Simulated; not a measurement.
# CH2 (singlet): correlated methods under varied settings at distance C1–H2 = 1.023 Å

Aim: run CH2 (singlet) at one geometry under a spread of methods and options, and see what each costs and gives.

Method: the settings change from run to run; program: unnamed code, Gaussian basis.

21 further runs of the same task are left out: 15 that didn't finish, 6 set aside as unsound or not needed.

## 1. What is computed

The geometry derives from a PBE0/def2-TZVP stationary point (not a proven minimum). One bond is set to the value named and the two fragments are kept rigid.

3 atoms, charge 0, spin multiplicity 1.

Atoms are counted from 1 here; the program's logs count them from 0.

Bond lengths: C1–H2 1.023 Å, C1–H3 1.113 Å. Angles: H2–C1–H3 101.6°.

Geometry (Å):

```csv
atom,x (Å),y (Å),z (Å)
C1,0.00000,-0.09700,-0.00498
H2,0.00000,0.54962,-0.79771
H3,0.00000,0.60620,0.85711
```

## 2. HF/cc-pVDZ

Contents of in.yaml:

```yaml
crystal:
  periodic: [false, false, false]
  atoms:
    - {symbol: C, position_ang: [0.000000, -0.096996, -0.004984]}
    - {symbol: H, position_ang: [0.000000, 0.549618, -0.797713]}
    - {symbol: H, position_ang: [0.000000, 0.606198, 0.857109]}
basis:
  gaussian: {orbitals: cc-pVDZ}
magnetization: {spin_polarized: false}
hamiltonian: {xc: hf}
output: {orbitals: {seedname: orbitals}}
```

Launch:

```bash
$ dft run in.yaml --threads 1 --pin off --events-out ev --progress --plain --max-ram 2393MiB
```

Log:

```text
Functional definition: HF
  name "HF"
  cite "Fock, Z. Phys. 61, 126 (1930) doi:10.1007/BF01340294"
  parent pbe
  exchange = exact_x
  correlation = 0
218 factors; integrals over basis functions are off by at most 1.3e-3 eV
mean field evaluation 1: about -1057.5433 eV, gradient 9.3e0 eV
mean field evaluation 2: about -1057.5428 eV, gradient 9.3e0 eV
mean field evaluation 4: about -1057.8618 eV, gradient 4.8e-1 eV
mean field evaluation 8: about -1057.8639 eV, gradient 2.4e-5 eV
mean field -1057.86389345 eV, -38.8757810385 hartree, gradient 2.4e-5 eV, S^2 0.000000; 0 other end points of the search recorded, 0 dependent functions left out
reference -1057.86389345 eV, -38.8757810385 hartree; 4, 4 occupied and 20, 20 virtual orbitals, 218 factors
Total energy: -1057.86389345 eV, -38.8757810385 hartree
```

It took 0.42 s on 1 thread of Arm Neoverse V2, shared host.

## 3. BCCD/6-31G*

Contents of in.yaml:

```yaml
crystal:
  periodic: [false, false, false]
  atoms:
    - {symbol: C, position_ang: [0.000000, -0.096996, -0.004984]}
    - {symbol: H, position_ang: [0.000000, 0.549618, -0.797713]}
    - {symbol: H, position_ang: [0.000000, 0.606198, 0.857109]}
basis:
  gaussian: {orbitals: "6-31G*"}
magnetization: {spin_polarized: true, initial_magnetization: 0}
hamiltonian: {xc: {name: PBE}}
correlation: {method: bccd, electrons: outside_noble_gas, diis_vectors: 4}
scf: {lower_state_search: full}
output: {forces: true}
```

The command is unchanged.

Log, cut to the lines that bear on the results:

```text
Functional definition: PBE
  name "PBE"
  cite "Perdew, Burke & Ernzerhof, Phys. Rev. Lett. 77, 3865 (1996) doi:10.1103/PhysRevLett.77.3865"
  parent pbe
[...]
207 factors; integrals over basis functions are off by at most 7.1e-4 eV
[...]
mean field -1062.98865583 eV, -39.0641125822 hartree, gradient 1.3e-6 eV, S^2 0.682798; 7 other end points of the search recorded, 0 dependent functions left out
1 core orbitals not correlated: weight in the atoms' cores, before any rotation towards them, 1.000 or more for the frozen orbitals, at most 0.000 for the correlated occupied ones
reference -1058.07756798 eV, -38.8836334327 hartree; 3, 3 occupied and 15, 15 virtual orbitals, 207 factors
second order -2.40546497 eV of doubles, -0.06751870 eV of singles
cycle   1  -2.82088990 eV  change   -3.5e-1 eV  update   3.9e-2
[...]
cycle  18  -2.97216958 eV  change   -3.5e-7 eV  update   6.8e-7
[...]
Total energy: -1061.04973756 eV, -38.9928586501 hartree
Atom 0 at     0.000000    -0.096996    -0.004984 Å, force    -0.000000    -0.493125     2.846372 eV/Å
Atom 1 at     0.000000     0.549618    -0.797713 Å, force     0.000000     1.354576    -3.271281 eV/Å
Atom 2 at     0.000000     0.606198     0.857109 Å, force     0.000000    -0.861452     0.424908 eV/Å
Dipole moment:     0.000000     0.270864    -0.015762 e Å
```

Run time: 1.8 s. Hardware: 1 thread of Arm Neoverse V2, shared host.

From the report: ⟨S²⟩ of the determinant 0.683 (pure singlet: 0.00); correlation -2.9722 eV; largest double amplitude 0.12. The determinant is far from a pure spin state, so its energy mixes those of several spin states (harmless only where they are near-degenerate, as at dissociation).

## 4. HF/aug-cc-pVDZ

Contents of in.yaml:

```yaml
crystal:
  periodic: [false, false, false]
  atoms:
    - {symbol: C, position_ang: [0.000000, -0.096996, -0.004984]}
    - {symbol: H, position_ang: [0.000000, 0.549618, -0.797713]}
    - {symbol: H, position_ang: [0.000000, 0.606198, 0.857109]}
basis:
  gaussian: {orbitals: aug-cc-pVDZ}
magnetization: {spin_polarized: true, initial_magnetization: 0}
hamiltonian: {xc: hf, pseudopotentials: {relativity: scalar}}
output: {orbitals: {seedname: orbitals}}
```

Same command.

Log:

```text
Functional definition: HF
  name "HF"
  cite "Fock, Z. Phys. 61, 126 (1930) doi:10.1007/BF01340294"
  parent pbe
  exchange = exact_x
  correlation = 0
422 factors; their error is unknown
mean field evaluation 1: about -1057.9555 eV, gradient 6.9e0 eV
mean field evaluation 2: about -1058.2923 eV, gradient 1.7e0 eV
mean field evaluation 4: about -1058.3298 eV, gradient 1.3e-1 eV
mean field evaluation 8: about -1058.3463 eV, gradient 7.3e-5 eV
mean field evaluation 16: about -1058.8307 eV, gradient 1.1e-1 eV
mean field evaluation 32: about -1055.2633 eV, gradient 1.5e1 eV
mean field evaluation 64: about -1058.0086 eV, gradient 6.2e-5 eV
mean field -1058.83299787 eV, -38.9113949690 hartree, gradient 2.5e-5 eV, S^2 0.712957; 5 other end points of the search recorded, 0 dependent functions left out
reference -1058.83299787 eV, -38.9113949690 hartree; 4, 4 occupied and 37, 37 virtual orbitals, 422 factors
Total energy: -1058.83299787 eV, -38.9113949690 hartree
Relativity: scalar
```

Run time: 0.75 s. Hardware: 1 thread of Arm Neoverse V2, shared host.

From the report: ⟨S²⟩ of the determinant 0.713 (pure singlet: 0.00). The determinant is far from a pure spin state, so its energy mixes those of several spin states (harmless only where they are near-degenerate, as at dissociation).

## 5. MP2 on RHF/6-31++G**

Contents of in.yaml:

```yaml
crystal:
  periodic: [false, false, false]
  atoms:
    - {symbol: C, position_ang: [0.000000, -0.096996, -0.004984]}
    - {symbol: H, position_ang: [0.000000, 0.549618, -0.797713]}
    - {symbol: H, position_ang: [0.000000, 0.606198, 0.857109]}
basis:
  gaussian: {orbitals: "6-31++G**"}
magnetization: {spin_polarized: false}
correlation: {method: mp2, electrons: outside_noble_gas}
output: {forces: true}
```

Same command.

Log, cut to the lines that bear on the results:

```text
Functional definition: HF
  name "HF"
  cite "Fock, Z. Phys. 61, 126 (1930) doi:10.1007/BF01340294"
  parent pbe
[...]
285 factors; integrals over basis functions are off by at most 5.9e-4 eV
[...]
mean field -1057.88482503 eV, -38.8765502597 hartree, gradient 6.8e-6 eV, S^2 0.000000; 0 other end points of the search recorded, 0 dependent functions left out; unrestricted orbitals would lower it
[...]
1 core orbitals not correlated: weight in the atoms' cores, before any rotation towards them, 1.000 or more for the frozen orbitals, at most 0.000 for the correlated occupied ones
reference -1057.88482503 eV, -38.8765502597 hartree; 3, 3 occupied and 27, 27 virtual orbitals, 285 factors
second order -3.04246780 eV of doubles, -0.00000000 eV of singles
[...]
Total energy: -1060.92729283 eV, -38.9883588891 hartree
Atom 0 at     0.000000    -0.096996    -0.004984 Å, force     0.000000    -1.739819     2.834081 eV/Å
Atom 1 at     0.000000     0.549618    -0.797713 Å, force    -0.000000     2.018071    -2.708485 eV/Å
Atom 2 at     0.000000     0.606198     0.857109 Å, force    -0.000000    -0.278252    -0.125595 eV/Å
Dipole moment:    -0.000000     0.459331    -0.018118 e Å
```

Wall time 0.24 s (1 thread of Arm Neoverse V2, shared host).

## 6. HF/cc-pVDZ

Contents of in.yaml:

```yaml
crystal:
  periodic: [false, false, false]
  atoms:
    - {symbol: C, position_ang: [0.000000, -0.096996, -0.004984]}
    - {symbol: H, position_ang: [0.000000, 0.549618, -0.797713]}
    - {symbol: H, position_ang: [0.000000, 0.606198, 0.857109]}
basis:
  gaussian: {orbitals: cc-pVDZ}
magnetization: {spin_polarized: true, initial_magnetization: 0}
hamiltonian: {xc: hf, pseudopotentials: {relativity: scalar}}
scf: {lower_state_search: off}
output: {forces: true, orbitals: {seedname: orbitals}}
```

Launched as before.

Log, cut to the lines that bear on the results:

```text
Functional definition: HF
  name "HF"
  cite "Fock, Z. Phys. 61, 126 (1930) doi:10.1007/BF01340294"
  parent pbe
[...]
218 factors; integrals over basis functions are off by at most 1.3e-3 eV
[...]
mean field -1058.25051560 eV, -38.8899891403 hartree, gradient 2.4e-6 eV, S^2 0.000000; 0 other end points of the search recorded, 0 dependent functions left out
[...]
reference -1058.25051560 eV, -38.8899891403 hartree; 4, 4 occupied and 20, 20 virtual orbitals, 218 factors
Total energy: -1058.25051560 eV, -38.8899891403 hartree
Relativity: scalar
Atom 0 at     0.000000    -0.096996    -0.004984 Å, force    -0.000000    -1.919870     2.970740 eV/Å
Atom 1 at     0.000000     0.549618    -0.797713 Å, force     0.000000     2.161289    -2.961548 eV/Å
Atom 2 at     0.000000     0.606198     0.857109 Å, force     0.000000    -0.241419    -0.009192 eV/Å
Dipole moment:    -0.000000     0.420131    -0.018715 e Å
Checks for a lower state left out: stability, starts, cluster_reference, orbital_swaps, neighbouring_geometries, increment
```

Run time: 0.18 s. Hardware: 1 thread of Arm Neoverse V2, shared host.

From the report: ⟨S²⟩ of the determinant 0.000 (pure singlet: 0.00).

## 7. HF/cc-pVTZ-DK

Contents of in.yaml:

```yaml
crystal:
  periodic: [false, false, false]
  atoms:
    - {symbol: C, position_ang: [0.000000, -0.096996, -0.004984]}
    - {symbol: H, position_ang: [0.000000, 0.549618, -0.797713]}
    - {symbol: H, position_ang: [0.000000, 0.606198, 0.857109]}
basis:
  gaussian: {orbitals: cc-pVTZ-DK}
magnetization: {spin_polarized: false}
hamiltonian: {xc: hf}
output: {orbitals: {seedname: orbitals}}
```

The command is unchanged.

Log:

```text
Functional definition: HF
  name "HF"
  cite "Fock, Z. Phys. 61, 126 (1930) doi:10.1007/BF01340294"
  parent pbe
  exchange = exact_x
  correlation = 0
338 factors; their error is unknown
mean field evaluation 1: about -1058.2533 eV, gradient 1.0e1 eV
mean field evaluation 2: about -1058.5739 eV, gradient 2.4e0 eV
mean field evaluation 4: about -1058.6079 eV, gradient 1.7e-1 eV
mean field evaluation 8: about -1058.6114 eV, gradient 6.3e-5 eV
mean field -1058.61135886 eV, -38.9032498856 hartree, gradient 6.3e-5 eV, S^2 0.000000; 0 other end points of the search recorded, 0 dependent functions left out
reference -1058.61135886 eV, -38.9032498856 hartree; 4, 4 occupied and 54, 54 virtual orbitals, 338 factors
Total energy: -1058.61135886 eV, -38.9032498856 hartree
Relativity: scalar
```

Wall time 0.18 s (1 thread of Arm Neoverse V2, shared host).

## 8. CCSDT on RHF/cc-pVDZ

in.yaml, as its differences from that of step 7:

```diff
@@ -7,5 +7,5 @@
 basis:
-  gaussian: {orbitals: cc-pVTZ-DK}
+  gaussian: {orbitals: cc-pVDZ}
 magnetization: {spin_polarized: false}
-hamiltonian: {xc: hf}
-output: {orbitals: {seedname: orbitals}}
+correlation: {method: ccsdt, electrons: all}
+output: {forces: true}
```

Launched as before.

Log, cut to the lines that bear on the results:

```text
Functional definition: HF
  name "HF"
  cite "Fock, Z. Phys. 61, 126 (1930) doi:10.1007/BF01340294"
  parent pbe
[...]
421 factors; integrals over basis functions are off by at most 1.6e-7 eV
[...]
mean field -1057.86389566 eV, -38.8757811195 hartree, gradient 3.6e-6 eV, S^2 0.000000; 0 other end points of the search recorded, 0 dependent functions left out; unrestricted orbitals would lower it
[...]
reference -1057.86389566 eV, -38.8757811195 hartree; 4, 4 occupied and 20, 20 virtual orbitals, 421 factors
second order -3.02021074 eV of doubles, -0.00000000 eV of singles
cycle   1  -3.52259950 eV  change   -5.0e-1 eV  update   5.3e-2
[...]
cycle  15  -3.85977683 eV  change   -1.6e-7 eV  update   2.7e-7
[...]
Total energy: -1061.72367249 eV, -39.0176253020 hartree
Atom 0 at     0.000000    -0.096996    -0.004984 Å, force     0.000000    -2.810919     2.971768 eV/Å
Atom 1 at     0.000000     0.549618    -0.797713 Å, force    -0.000000     2.612338    -3.358957 eV/Å
Atom 2 at     0.000000     0.606198     0.857109 Å, force     0.000000     0.198581     0.387189 eV/Å
Dipole moment:    -0.000000     0.370137    -0.019209 e Å
```

It took 1.8 s on 1 thread of Arm Neoverse V2, shared host.

From the report: correlation -3.8598 eV; T1 0.008; largest double amplitude 0.17.

## 9. CCSDT(Q)/B/6-31G

Contents of in.yaml:

```yaml
crystal:
  periodic: [false, false, false]
  atoms:
    - {symbol: C, position_ang: [0.000000, -0.096996, -0.004984]}
    - {symbol: H, position_ang: [0.000000, 0.549618, -0.797713]}
    - {symbol: H, position_ang: [0.000000, 0.606198, 0.857109]}
basis:
  gaussian: {orbitals: 6-31G}
magnetization: {spin_polarized: true, initial_magnetization: 0}
hamiltonian: {xc: {name: PBE0}}
correlation: {method: ccsdt_q_b, electrons: outside_noble_gas}
accuracy: high
```

Launched as before.

Log, cut to the lines that bear on the results:

```text
Functional definition: PBE0
  name "PBE0"
  cite "Adamo & Barone, J. Chem. Phys. 110, 6158 (1999) doi:10.1063/1.478522"
  cite "Perdew, Burke & Ernzerhof, Phys. Rev. Lett. 77, 3865 (1996) doi:10.1103/PhysRevLett.77.3865"
  parent pbe
[...]
292 factors; integrals over basis functions are off by at most 2.7e-9 eV
[...]
mean field -1062.95122122 eV, -39.0627368858 hartree, gradient 2.5e-8 eV, S^2 0.727906; 5 other end points of the search recorded, 0 dependent functions left out
1 core orbitals not correlated: weight in the atoms' cores, before any rotation towards them, 1.000 or more for the frozen orbitals, at most 0.000 for the correlated occupied ones
reference -1057.66905304 eV, -38.8686207854 hartree; 3, 3 occupied and 9, 9 virtual orbitals, 292 factors
second order -1.53216809 eV of doubles, -0.02200661 eV of singles
cycle   1  -1.85310521 eV  change   -3.0e-1 eV  update   4.0e-2
[...]
cycle  34  -1.80170221 eV  change  -3.7e-11 eV  update  6.9e-11
perturbative correction -0.00284514 eV, -0.0001045571 hartree
Total energy: -1059.47360040 eV, -38.9349366776 hartree
```

Run time: 2.1 s. Hardware: 1 thread of Arm Neoverse V2, shared host.

From the report: ⟨S²⟩ of the determinant 0.728 (pure singlet: 0.00); correlation -1.8045 eV; T1 0.174; largest double amplitude 0.28. The determinant is far from a pure spin state, so its energy mixes those of several spin states (harmless only where they are near-degenerate, as at dissociation). The orbitals are Kohn-Sham ones, so correlation energy and T1 don't compare with those on Hartree-Fock orbitals.

## 10. BCCD(T)/def2-SVP

in.yaml, as its differences from that of step 9:

```diff
@@ -7,6 +7,5 @@
 basis:
-  gaussian: {orbitals: 6-31G}
+  gaussian: {orbitals: def2-SVP}
 magnetization: {spin_polarized: true, initial_magnetization: 0}
 hamiltonian: {xc: {name: PBE0}}
-correlation: {method: ccsdt_q_b, electrons: outside_noble_gas}
-accuracy: high
+correlation: {method: bccd_t, electrons: all, diis_vectors: 4}
```

Same command.

Log, cut to the lines that bear on the results:

```text
Functional definition: PBE0
  name "PBE0"
  cite "Adamo & Barone, J. Chem. Phys. 110, 6158 (1999) doi:10.1063/1.478522"
  cite "Perdew, Burke & Ernzerhof, Phys. Rev. Lett. 77, 3865 (1996) doi:10.1103/PhysRevLett.77.3865"
  parent pbe
[...]
252 factors; integrals over basis functions are off by at most 1.2e-3 eV
[...]
mean field -1062.53981297 eV, -39.0476179113 hartree, gradient 6.2e-7 eV, S^2 0.694243; 5 other end points of the search recorded, 0 dependent functions left out
reference -1057.37339568 eV, -38.8577555776 hartree; 4, 4 occupied and 20, 20 virtual orbitals, 252 factors
second order -2.77332316 eV of doubles, -0.05680841 eV of singles
cycle   1  -3.22137827 eV  change   -3.9e-1 eV  update   3.8e-2
[...]
cycle  17  -3.36947473 eV  change    1.5e-6 eV  update   9.5e-7
perturbative correction -0.07063450 eV, -0.0025957701 hartree
Total energy: -1060.81350491 eV, -38.9841772602 hartree
```

Run time: 1.1 s. Hardware: 1 thread of Arm Neoverse V2, shared host.

From the report: ⟨S²⟩ of the determinant 0.694 (pure singlet: 0.00); correlation -3.4401 eV; largest double amplitude 0.10. The determinant is far from a pure spin state, so its energy mixes those of several spin states (harmless only where they are near-degenerate, as at dissociation).

## 11. The runs in one table

Where basis and cores are those of an earlier FCI/cc-pVDZ run (-1061.6751 eV), and the state is the same kind, the miss against it is given.

```csv
level,correlated,functions,energy (eV),from FCI (meV),time
HF/cc-pVDZ,,24,-1057.8639,3811.2,0.42 s
BCCD/6-31G* (on PBE orbitals),outside noble gas,19,-1061.0497,,1.8 s
HF/aug-cc-pVDZ (relativity set),,41,-1058.8330,,0.75 s
MP2 on RHF/6-31++G**,outside noble gas,31,-1060.9273,,0.24 s
HF/cc-pVDZ (relativity set),,24,-1058.2505,,0.18 s
HF/cc-pVTZ-DK,,58,-1058.6114,,0.18 s
CCSDT on RHF/cc-pVDZ,all,24,-1061.7237,,1.8 s
CCSDT(Q)/B/6-31G (on PBE0 orbitals),outside noble gas,13,-1059.4736,,2.1 s
BCCD(T)/def2-SVP (on PBE0 orbitals),all,24,-1060.8135,,1.1 s
```

## 12. Summary of results

```
quantity                                       value
    runs                                           9
quickest         HF/cc-pVDZ (relativity set), 0.18 s
 slowest  CCSDT(Q)/B/6-31G (on PBE0 orbitals), 2.1 s
```

In words: Total energies in different bases, with other cores or another treatment of relativity can't be set against each other. CCSDT(Q)/B/6-31G (on PBE0 orbitals) took 12 times as long as HF/cc-pVDZ (relativity set); the jobs differ in more than the method. Hartree-Fock, CASSCF and CASCI lack dynamic correlation by design.
